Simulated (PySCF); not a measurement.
# BH2Cl− (SMILES [BH2-]Cl): U-wB97X-V/STO-3G

Aim: the vertical doublet–quartet gap of BH2Cl− at U-wB97X-V/STO-3G, from 2 runs. 

Program for the calculation: PySCF 2.14.0.

13 further runs of the same task are left out: 13 set aside as unsound or not needed.

## 1. The structure to begin with

BH2Cl− has 4 atoms, charge -1, and is taken as a doublet. SMILES: `[BH2-]Cl`. Geometry: relaxed at GFN2-xTB.

Bond lengths: B1–Cl2 1.923 Å, B1–H3 1.212 Å, B1–H4 1.212 Å. Angles: Cl2–B1–H3 107.8°, Cl2–B1–H4 107.8°, H3–B1–H4 115.8°.

## 2. The energy at U-wB97X-V/STO-3G

The input, calc.py:

```python
from pyscf import gto, dft

mol = gto.M(
    atom=[
    ('B', (-0.072740, -0.194320, -0.337270)),
    ('Cl', (1.390160, 0.062360, 0.884750)),
    ('H', (-0.963970, -0.752550, 0.264630)),
    ('H', (-0.353460, 0.884500, -0.812110)),
],
    verbose=3,
    charge=-1,
    basis='sto-3g',
    max_memory=1860,
    spin=1,
)

mf = dft.UKS(mol, xc='wb97x-v')
mf.nlcgrids.level = 1
mf.conv_tol = 1e-10
mf.grids.level = 5
mf.kernel()
if not mf.converged:
    mf = mf.newton().run(mf.mo_coeff, mf.mo_occ)

etot = mf.e_tot
print('Final energy', etot)
```

Command:

```console
$ OMP_NUM_THREADS=1 python calc.py
```

Standard output:

```text
WARN: HOMO -0.00555848211967103 >= LUMO -0.00555848211967092

converged SCF energy = -480.757670841437  <S^2> = 0.75146188  2S+1 = 2.0014614
Final energy -480.75767084143695
```

Run time: 11 s. Hardware: 1 thread of Arm Neoverse V2, shared host; peak memory 0.19 GiB.

## 3. The quartet

The input, run.py:

```python
from pyscf import gto, dft

mol = gto.M(
    atom=[
    ('B', (-0.072740, -0.194320, -0.337270)),
    ('Cl', (1.390160, 0.062360, 0.884750)),
    ('H', (-0.963970, -0.752550, 0.264630)),
    ('H', (-0.353460, 0.884500, -0.812110)),
],
    charge=-1,
    max_memory=1860,
    basis='sto-3g',
    verbose=4,
    spin=3,
)

myscf = dft.UKS(mol, xc='wb97x-v')
myscf.conv_tol = 1e-10
myscf.grids.level = 5
myscf.nlcgrids.level = 1
myscf.kernel()
if not myscf.converged:
    myscf = myscf.newton().run(myscf.mo_coeff, myscf.mo_occ)

energy = myscf.e_tot
print('E(%s) = %.9f' % ('WB97X-V', energy))
```

Command:

```console
$ OMP_NUM_THREADS=1 python run.py
```

Standard output:

```text
PySCF version 2.14.0

[INPUT] num. atoms = 4
[INPUT] num. electrons = 25
[INPUT] charge = -1
[INPUT] spin (= nelec alpha-beta = 2S) = 3
[INPUT] symmetry False subgroup None
[INPUT] Mole.unit = angstrom
[INPUT] Symbol           X                Y                Z      unit          X                Y                Z       unit  Magmom
[INPUT]  1 B     -0.072740000000  -0.194320000000  -0.337270000000 AA   -0.137458678301  -0.367211580525  -0.637347930032 Bohr   0.0
[INPUT]  2 Cl     1.390160000000   0.062360000000   0.884750000000 AA    2.627021669325   0.117843321128   1.671935188709 Bohr   0.0
[INPUT]  3 H     -0.963970000000  -0.752550000000   0.264630000000 AA   -1.821639292297  -1.422113395041   0.500078224344 Bohr   0.0
[INPUT]  4 H     -0.353460000000   0.884500000000  -0.812110000000 AA   -0.667942595989   1.671462757178  -1.534665483021 Bohr   0.0

nuclear repulsion = 35.0185066390499
number of shells = 10
number of NR pGTOs = 48
number of NR cGTOs = 16
basis = sto-3g
ecp = {}

******** <class 'pyscf.dft.uks.UKS'> ********
method = UKS
initial guess = minao
damping factor = 0
level_shift factor = 0
DIIS = <class 'pyscf.scf.diis.CDIIS'>
diis_start_cycle = 1
diis_space = 8
diis_damp = 0
SCF conv_tol = 1e-10
SCF conv_tol_grad = None
SCF max_cycles = 50
direct_scf = True
direct_scf_tol = 1e-13
number electrons alpha = 14  beta = 11
XC library pyscf.dft.libxc version 7.0.0
    S. Lehtola, C. Steigemann, M. J.T. Oliveira, and M. A.L. Marques.,  SoftwareX 7, 1–5 (2018)
XC functionals = wb97x-v
    N. Mardirossian and M. Head-Gordon.,  Phys. Chem. Chem. Phys. 16, 9904-9924 (2014)
radial grids:
    Treutler-Ahlrichs [JCP 102, 346 (1995); DOI:10.1063/1.469408] (M4) radial grids

becke partition: Becke, JCP 88, 2547 (1988); DOI:10.1063/1.454033
pruning grids: <function nwchem_prune>
grids dens level: 5
symmetrized grids: False
atomic radii adjust function: <function treutler_atomic_radii_adjust>
** Following is NLC and NLC Grids **
NLC functional = wb97x-v
radial grids:
    Treutler-Ahlrichs [JCP 102, 346 (1995); DOI:10.1063/1.469408] (M4) radial grids

becke partition: Becke, JCP 88, 2547 (1988); DOI:10.1063/1.454033
pruning grids: <function nwchem_prune>
grids dens level: 1
symmetrized grids: False
atomic radii adjust function: <function treutler_atomic_radii_adjust>
small_rho_cutoff = 0
Set gradient conv threshold to 1e-05
tot grids = 133288
tot grids = 16440
init E= -480.333382744295
[... the frontier-level lines of each cycle are left out ...]


cycle= 1 E= -480.265630060304  delta_E= 0.0678  |g|= 0.194  |ddm|= 2.36


cycle= 2 E= -480.319629754241  delta_E= -0.054  |g|= 0.0418  |ddm|= 0.547


cycle= 3 E= -480.322736881451  delta_E= -0.00311  |g|= 0.0185  |ddm|= 0.101


cycle= 4 E= -480.32387010427  delta_E= -0.00113  |g|= 0.00606  |ddm|= 0.0918


cycle= 5 E= -480.323987001377  delta_E= -0.000117  |g|= 0.000886  |ddm|= 0.0357


cycle= 6 E= -480.323988957226  delta_E= -1.96e-06  |g|= 0.00032  |ddm|= 0.00371


cycle= 7 E= -480.323989247187  delta_E= -2.9e-07  |g|= 8.68e-05  |ddm|= 0.00228


cycle= 8 E= -480.323989272773  delta_E= -2.56e-08  |g|= 2.46e-05  |ddm|= 0.000901


cycle= 9 E= -480.323989275504  delta_E= -2.73e-09  |g|= 5.29e-06  |ddm|= 0.000298


cycle= 10 E= -480.323989275659  delta_E= -1.56e-10  |g|= 3.29e-06  |ddm|= 4.24e-05


cycle= 11 E= -480.323989275772  delta_E= -1.13e-10  |g|= 2.61e-06  |ddm|= 3e-05


cycle= 12 E= -480.323989275946  delta_E= -1.73e-10  |g|= 1.04e-06  |ddm|= 7.5e-05


cycle= 13 E= -480.323989275972  delta_E= -2.65e-11  |g|= 2.12e-07  |ddm|= 3.95e-05


Extra cycle  E= -480.323989275972  delta_E= -3.41e-13  |g|= 1.7e-07  |ddm|= 1.04e-06
converged SCF energy = -480.323989275972  <S^2> = 3.7500303  2S+1 = 4.0000152
E(WB97X-V) = -480.323989276
```

It took 15 s on 1 thread of Arm Neoverse V2, shared host; peak memory 0.2 GiB.

## 4. Outcome

Level: U-wB97X-V/STO-3G.

| quantity | value |
| --- | --- |
| doublet: total energy | -480.75767 Eh |
| doublet: HOMO energy (highest over α and β) | 3.26 eV |
| doublet: LUMO energy (lowest over α and β) | 13.93 eV |
| doublet: ⟨S²⟩ | 0.751 |
| quartet: total energy | -480.32399 Eh |
| quartet: HOMO energy (highest over α and β) | 11.36 eV |
| quartet: ⟨S²⟩ | 3.750 |
| vertical energy of the quartet above the doublet | 11.801 eV |

**Reading.** At this shape the quartet lies 11.80 eV (1139 kJ/mol) above the doublet. For an anion a state so high probably lies above electron detachment. In a minimal basis such a difference can be off by several eV, whatever the method. The HOMO (doublet) lies at positive energy, 3.26 eV; only total energies tell whether the electron is bound. Mulliken charges (quartet) run from -0.43 on B1 to -0.12 on H3; they depend strongly on the basis. The HOMO (quartet) lies at positive energy, 11.36 eV; only total energies tell whether the electron is bound.
